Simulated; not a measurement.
**Question.** Au (fcc (Cu type), space group No. 225) is relaxed with r²SCAN in a plane-wave PAW code. What lattice parameters of the conventional cell result?

**Answer.** a = 4.124 Å.

Measured, for comparison: a (Å) 4.062 [static lattice; 0 K; as given in Daniel Mejia-Rodriguez, S. B. Trickey, Physical review. B. (2018), arXiv:1807.09216] against 4.124. The calculation is for a static lattice.

Space group Fm-3m (fcc (Cu type)). The cell was relaxed with r²SCAN under the symmetry of its start. Spin–orbit coupling is left out wherever it is not named.

Potentials: the later of the program's two PAW sets.
